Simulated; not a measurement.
In LDA (plane waves, PAW), Rb in the bcc (W type) structure (Im-3m) relaxes to a = 5.371 Å.

Electronic character: metallic (no gap).

Measured, for comparison: a (Å) 5.576 [static lattice; 0 K; as given in Gábor I. Csonka, John P. Perdew, Adrienn Ruzsinszky et al., Physical Review B (2009), arXiv:0903.4037] against 5.371. The calculation is for a static lattice.

Symmetry was held in the LDA relaxation. Spin–orbit coupling is left out wherever it is not named.

Potentials: the later of the program's two PAW sets.
